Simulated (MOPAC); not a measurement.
# PM3 run of C3H4 (propyne)

Aim: a structure relaxation of C3H4 (propyne). 

The calculation is run with MOPAC 23.2.5.

4 further runs of the same task are left out: 2 that didn't finish, 2 set aside as unsound or not needed.

**The experiment to reproduce.**

From NIST CCCBDB, for the gas: dipole moment 0.78 D.

Active Thermochemical Tables quotes, for the gas at 298.15 K: heat of formation 44.4 kcal/mol.

The runs below are set against these values where they give the same quantity.

### Step 1. The system as given

C3H4: 7 atoms, total charge 0, spin state singlet. As SMILES, `C#CC`. All atoms were displaced at random from a relaxed shape. The run starts from this shape.

Bond lengths: C1–C2 1.202 Å, C2–C3 1.439 Å, C1–H4 1.045 Å, C3–H5 1.101 Å, C3–H6 1.087 Å, C3–H7 1.086 Å. Angles: C1–C2–C3 177.4°, C2–C1–H4 175.7°, C2–C3–H5 108.3°, C2–C3–H6 111.2°, C2–C3–H7 110.5°, H5–C3–H6 108.7°, H5–C3–H7 108.6°, H6–C3–H7 109.4°.

### Step 2. A geometry optimisation at PM3

File mol.mop:

```
PM3 DISP GNORM=0.05 CYCLES=300 GRADIENTS MULLIK THREADS=1 AUX(PRECISION=6)
C3H4, PM3

C     -1.356626 1    -0.664650 1    -0.761574 1
C     -0.388006 1    -0.187389 1    -0.233772 1
C      0.747719 1     0.365450 1     0.456236 1
H     -2.152930 1    -1.097685 1    -1.281564 1
H      1.240263 1     1.088492 1    -0.213006 1
H      0.444634 1     0.880135 1     1.364191 1
H      1.458698 1    -0.416944 1     0.705690 1
```

The run is started by

```console
mopac mol.mop
```

mol.out:

```text
MOPAC v23.2.5
PM3 CALCULATION RESULTS

 *  PM3        - The PM3 Hamiltonian to be used
 *  THREADS=1  - MULTI-THREADING NOT USED
 *  CYCLES=    - DO A MAXIMUM OF 300 STEPS
 *  GNORM      - EXIT WHEN GRADIENT NORM DROPS BELOW 0.050
 *  AUX        - OUTPUT AUXILIARY INFORMATION
 *  GRADIENTS  - ALL GRADIENTS TO BE PRINTED
 *  DISP       - PRINT DISPERSION AND HYDROGEN BOND ENERGIES
 *  MULLIK     - THE MULLIKEN ANALYSIS TO BE PERFORMED
PM3 DISP GNORM=0.05 CYCLES=300 GRADIENTS MULLIK THREADS=1 AUX(PRECISION=6)
 C3H4, PM3

   ATOM   CHEMICAL          X               Y               Z
  NUMBER   SYMBOL      (ANGSTROMS)     (ANGSTROMS)     (ANGSTROMS)

     1       C         -1.35662600  *  -0.66465000  *  -0.76157400  *
     2       C         -0.38800600  *  -0.18738900  *  -0.23377200  *
     3       C          0.74771900  *   0.36545000  *   0.45623600  *
     4       H         -2.15293000  *  -1.09768500  *  -1.28156400  *
     5       H          1.24026300  *   1.08849200  *  -0.21300600  *
     6       H          0.44463400  *   0.88013500  *   1.36419100  *
     7       H          1.45869800  *  -0.41694400  *   0.70569000  *

          CARTESIAN COORDINATES

    NO.       ATOM           X           Y           Z

     1         C         -1.3566     -0.6647     -0.7616
     2         C         -0.3880     -0.1874     -0.2338
     3         C          0.7477      0.3655      0.4562
     4         H         -2.1529     -1.0977     -1.2816
     5         H          1.2403      1.0885     -0.2130
     6         H          0.4446      0.8801      1.3642
     7         H          1.4587     -0.4169      0.7057

           Empirical Formula: C3 H4  =     7 atoms

      MOLECULAR POINT GROUP   :   C3v

      RHF CALCULATION, NO. OF DOUBLY OCCUPIED LEVELS = 8

          Geometry optimization using EF

          DIAGONAL MATRIX USED AS START HESSIAN

 CYCLE:     1 TIME:   0.008 TIME LEFT:  2.00D  GRAD.:    57.298 HEAT:  40.87695
 CYCLE:     2 TIME:   0.000 TIME LEFT:  2.00D  GRAD.:    32.776 HEAT:  40.49812
 CYCLE:     3 TIME:   0.008 TIME LEFT:  2.00D  GRAD.:    16.306 HEAT:  40.32618
 CYCLE:     4 TIME:   0.000 TIME LEFT:  2.00D  GRAD.:     5.415 HEAT:  40.23484
 CYCLE:     5 TIME:   0.000 TIME LEFT:  2.00D  GRAD.:     4.641 HEAT:  40.22053
 CYCLE:     6 TIME:   0.008 TIME LEFT:  2.00D  GRAD.:     3.096 HEAT:  40.20580
 CYCLE:     7 TIME:   0.000 TIME LEFT:  2.00D  GRAD.:     5.438 HEAT:  40.20350
 CYCLE:     8 TIME:   0.000 TIME LEFT:  2.00D  GRAD.:     2.195 HEAT:  40.19519
 CYCLE:     9 TIME:   0.008 TIME LEFT:  2.00D  GRAD.:     1.529 HEAT:  40.19301
 CYCLE:    10 TIME:   0.000 TIME LEFT:  2.00D  GRAD.:     0.805 HEAT:  40.19175
 CYCLE:    11 TIME:   0.000 TIME LEFT:  2.00D  GRAD.:     0.787 HEAT:  40.19099
 CYCLE:    12 TIME:   0.000 TIME LEFT:  2.00D  GRAD.:     0.743 HEAT:  40.19011
 CYCLE:    13 TIME:   0.008 TIME LEFT:  2.00D  GRAD.:     0.586 HEAT:  40.18902
 CYCLE:    14 TIME:   0.000 TIME LEFT:  2.00D  GRAD.:     0.385 HEAT:  40.18860
 CYCLE:    15 TIME:   0.008 TIME LEFT:  2.00D  GRAD.:     0.324 HEAT:  40.18850
 CYCLE:    16 TIME:   0.000 TIME LEFT:  2.00D  GRAD.:     0.183 HEAT:  40.18824
 CYCLE:    17 TIME:   0.000 TIME LEFT:  2.00D  GRAD.:     0.153 HEAT:  40.18819
 CYCLE:    18 TIME:   0.008 TIME LEFT:  2.00D  GRAD.:     0.121 HEAT:  40.18815
 CYCLE:    19 TIME:   0.000 TIME LEFT:  2.00D  GRAD.:     0.049 HEAT:  40.18810

     GRADIENT =  0.04902 IS LESS THAN CUTOFF =  0.05000

 -------------------------------------------------------------------------------
 PM3 DISP GNORM=0.05 CYCLES=300 GRADIENTS MULLIK THREADS=1 AUX(PRECISION=6)
 C3H4, PM3

     GEOMETRY OPTIMISED USING EIGENVECTOR FOLLOWING (EF).
     SCF FIELD WAS ACHIEVED

                              PM3 CALCULATION

          FINAL HEAT OF FORMATION =         40.18810 KCAL/MOL =     168.14703 KJ/MOL

          TOTAL ENERGY            =      -9581.87014 KCAL/MOL = ELECTRONIC ENERGY + CORE-CORE REPULSION
          ENERGY OF ATOMS         =       9622.05824 KCAL/MOL
                              SUM =         40.18810 KCAL/MOL
          DISPERSION ENERGY       =          0.00000 KCAL/MOL
                              SUM =         40.18810 KCAL/MOL = FINAL HEAT OF FORMATION

          TOTAL ENERGY            =       -415.50922 EV
          ELECTRONIC ENERGY       =      -1118.19126 EV
          CORE-CORE REPULSION     =        702.68205 EV
          COSMO AREA              =         87.29 SQUARE ANGSTROMS
          COSMO VOLUME            =         68.64 CUBIC ANGSTROMS

          GRADIENT NORM           =          0.04902          =       0.01853 PER ATOM
          IONIZATION POTENTIAL    =         10.893391 EV
          HOMO LUMO ENERGIES (EV) =        -10.893  1.916
          NO. OF FILLED LEVELS    =          8
          MOLECULAR WEIGHT        =         40.0646         POINT GROUP:  C3v

          MOLECULAR DIMENSIONS (Angstroms)

            Atom       Atom       Distance
            H     5    H     4     4.20365
            H     6    H     7     1.77925
            H     5    H     6     1.49390

          SCF CALCULATIONS        =         24

          WALL-CLOCK TIME         =      0.070 SECONDS
          COMPUTATION TIME        =      0.036 SECONDS

       FINAL  POINT  AND  DERIVATIVES

   PARAMETER     ATOM    TYPE            VALUE        GRADIENT
      1          1  C    CARTESIAN X    -1.339804     -0.020812  KCAL/ANGSTROM
      2          1  C    CARTESIAN Y    -0.664898     -0.007216  KCAL/ANGSTROM
      3          1  C    CARTESIAN Z    -0.772583     -0.001296  KCAL/ANGSTROM
      4          2  C    CARTESIAN X    -0.393985      0.006987  KCAL/ANGSTROM
      5          2  C    CARTESIAN Y    -0.195854      0.011616  KCAL/ANGSTROM
      6          2  C    CARTESIAN Z    -0.220171     -0.006077  KCAL/ANGSTROM
      7          3  C    CARTESIAN X     0.743266      0.000571  KCAL/ANGSTROM
      8          3  C    CARTESIAN Y     0.367673      0.015108  KCAL/ANGSTROM
      9          3  C    CARTESIAN Z     0.444421      0.000255  KCAL/ANGSTROM
     10          4  H    CARTESIAN X    -2.184398      0.007796  KCAL/ANGSTROM
     11          4  H    CARTESIAN Y    -1.083673     -0.001044  KCAL/ANGSTROM
     12          4  H    CARTESIAN Z    -1.265636      0.012101  KCAL/ANGSTROM
     13          5  H    CARTESIAN X     1.250064      0.014852  KCAL/ANGSTROM
     14          5  H    CARTESIAN Y     1.095011     -0.008255  KCAL/ANGSTROM
     15          5  H    CARTESIAN Z    -0.203325      0.008576  KCAL/ANGSTROM
     16          6  H    CARTESIAN X     0.438566     -0.016000  KCAL/ANGSTROM
     17          6  H    CARTESIAN Y     0.881411     -0.014708  KCAL/ANGSTROM
     18          6  H    CARTESIAN Z     1.365655      0.004801  KCAL/ANGSTROM
     19          7  H    CARTESIAN X     1.464375      0.006605  KCAL/ANGSTROM
     20          7  H    CARTESIAN Y    -0.416346      0.004500  KCAL/ANGSTROM
     21          7  H    CARTESIAN Z     0.710457     -0.018361  KCAL/ANGSTROM

   ATOM   CHEMICAL          X               Y               Z
  NUMBER   SYMBOL      (ANGSTROMS)     (ANGSTROMS)     (ANGSTROMS)

     1       C         -1.33980444  *  -0.66489826  *  -0.77258311  *
     2       C         -0.39398533  *  -0.19585358  *  -0.22017140  *
     3       C          0.74326644  *   0.36767272  *   0.44442124  *
     4       H         -2.18439762  *  -1.08367322  *  -1.26563650  *
     5       H          1.25006419  *   1.09501098  *  -0.20332469  *
     6       H          0.43856592  *   0.88141106  *   1.36565501  *
     7       H          1.46437488  *  -0.41634643  *   0.71045669  *

                             CARTESIAN COORDINATES

   1    C       -1.339804443    -0.664898257    -0.772583114
   2    C       -0.393985331    -0.195853581    -0.220171404
   3    C        0.743266435     0.367672724     0.444421237
   4    H       -2.184397617    -1.083673222    -1.265636497
   5    H        1.250064191     1.095010985    -0.203324695
   6    H        0.438565918     0.881411063     1.365655010
   7    H        1.464374885    -0.416346432     0.710456689

           Empirical Formula: C3 H4  =     7 atoms

      MOLECULAR POINT GROUP   :   C3v

                  EIGENVALUES
 -34.05701 -27.41488 -18.13935 -15.82278 -14.68795 -14.68713 -10.89358 -10.89339
   1.91577   1.91587   2.81199   3.91798   4.38952   4.43251   4.43296   6.69442

              NET ATOMIC CHARGES AND DIPOLE CONTRIBUTIONS

  ATOM NO.   TYPE          CHARGE      No. of ELECS.   s-Pop       p-Pop
    1          C          -0.192539        4.1925     1.21059     2.98195
    2          C          -0.185976        4.1860     1.21032     2.97566
    3          C           0.037962        3.9620     1.08935     2.87269
    4          H           0.195624        0.8044     0.80438
    5          H           0.048317        0.9517     0.95168
    6          H           0.048320        0.9517     0.95168
    7          H           0.048291        0.9517     0.95171
 DIPOLE           X         Y         Z       TOTAL
 POINT-CHG.     0.406     0.201     0.238     0.511
 HYBRID        -0.120    -0.059    -0.070     0.151
 SUM            0.286     0.141     0.168     0.360

          ATOMIC ORBITAL ELECTRON POPULATIONS

     Atom    s        px        py        pz
    1  C   1.21059   0.97773   1.00373   1.00048
    2  C   1.21032   0.97914   0.99955   0.99696
    3  C   1.08935   0.91737   0.98177   0.97356
    4  H   0.80438
    5  H   0.95168
    6  H   0.95168
    7  H   0.95171

           MULLIKEN POPULATION ANALYSIS

        MULLIKEN POPULATIONS AND CHARGES

      NO.  ATOM   POPULATION      CHARGE
        1    C     4.292007     -0.292007
        2    C     4.205125     -0.205125
        3    C     4.161751     -0.161751
        4    H     0.694267      0.305733
        5    H     0.882273      0.117727
        6    H     0.882268      0.117732
        7    H     0.882310      0.117690

 *                    *
 * JOB ENDED NORMALLY *
 *                    *

 TOTAL JOB TIME:             0.08 SECONDS

 == MOPAC DONE ==
```

It took 0.1 s on 1 thread of Arm Neoverse N1, shared host.

The path in brief:

| step | energy from the first frame kept (eV) | largest force (eV/Å) |
| --- | --- | --- |
| 0 | 0.0000 | 1.8908 |
| 1 | -0.0164 | 1.0535 |
| 2 | -0.0239 | 0.5198 |
| 3 | -0.0278 | 0.1254 |
| 4 | -0.0285 | 0.1310 |
| 5 | -0.0291 | 0.0921 |
| 6 | -0.0292 | 0.1463 |
| 7 | -0.0296 | 0.0590 |
| 8 | -0.0297 | 0.0342 |
| 9 | -0.0297 | 0.0192 |
| 10 | -0.0297 | 0.0233 |
| 11 | -0.0298 | 0.0200 |
| 12 | -0.0298 | 0.0129 |
| 13 | -0.0298 | 0.0104 |
| 14 | -0.0299 | 0.0080 |
| 15 | -0.0299 | 0.0051 |
| 16 | -0.0299 | 0.0048 |
| 17 | -0.0299 | 0.0036 |
| 18 | -0.0299 | 0.0010 |

After the run. Bond lengths: C1–C2 1.192 Å, C2–C3 1.433 Å, C1–H4 1.064 Å, C3–H5 1.098 Å, C3–H6 1.098 Å, C3–H7 1.098 Å. Angles: C1–C2–C3 180.0°, C2–C1–H4 180.0°, C2–C3–H5 110.7°, C2–C3–H6 110.7°, C2–C3–H7 110.7°, H5–C3–H6 108.2°, H5–C3–H7 108.2°, H6–C3–H7 108.2°.

### Step 3. What came out

Level: PM3.

| quantity | value |
| --- | --- |
| total energy at the end | -15.26968 Eh |
| dipole moment | 0.36 D |
| HOMO energy | -10.89 eV |
| LUMO energy | 1.92 eV |
| HOMO–LUMO gap | 12.81 eV |
| heat of formation | 40.2 kcal/mol |

**Reading.** At the final geometry: Bond lengths: C1–C2 1.192 Å, C2–C3 1.433 Å, C1–H4 1.064 Å, C3–H5 1.098 Å, C3–H6 1.098 Å, C3–H7 1.098 Å. Angles: C1–C2–C3 180.0°, C2–C1–H4 180.0°, C2–C3–H5 110.7°, C2–C3–H6 110.7°, C2–C3–H7 110.7°, H5–C3–H6 108.2°, H5–C3–H7 108.2°, H6–C3–H7 108.2°. The optimisation took 18 steps and changed the energy by -0.030 eV. Mulliken charges run from -0.29 on C1 to +0.31 on H4. The measured dipole moment is 0.78 D (NIST CCCBDB); the computed value is 0.42 D (54 %) too low. The measured heat of formation at 298 K is 44.4 kcal/mol (Active Thermochemical Tables); the method is off by -4.2 kcal/mol.
